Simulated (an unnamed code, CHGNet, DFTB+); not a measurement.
## Lattice constant a of bcc Na: levels of theory against measurement

Reference value: 4.214 Å (measured, static lattice: zero-point anharmonic expansion removed, sources range from 4.207 to 4.214; as tabulated in Mejia-Rodriguez and Trickey (2018), arXiv:1807.09216).

Problem. Put these levels in order of the lattice constant a that they give for bcc Na, smallest first: CHGNet-r²SCAN (CHGNet), GFN1-xTB (DFTB+), PBE (unnamed code), PBE-D3(BJ) (unnamed code).

Solution. PBE-D3(BJ) (4.083 Å), PBE (4.197 Å), CHGNet-r²SCAN (4.260 Å), GFN1-xTB (5.517 Å)

Errors against the reference: GFN1-xTB +31 %, CHGNet-r²SCAN +1.09 %, PBE -0.40 %, PBE-D3(BJ) -3.11 %.

GFN1-xTB: the cell moved over 20 % in volume from its start. GFN1-xTB: the method was fitted mainly to molecules. Cutoffs and k meshes differ between the levels. The unnamed code's density-functional and Hartree–Fock values are scalar-relativistic unless marked +SOC, with PAW data made under PBE.

Machine-learned potentials (CHGNet-r²SCAN) are trained on DFT data, which may include these solids.

Differences are worked out from the printed values.
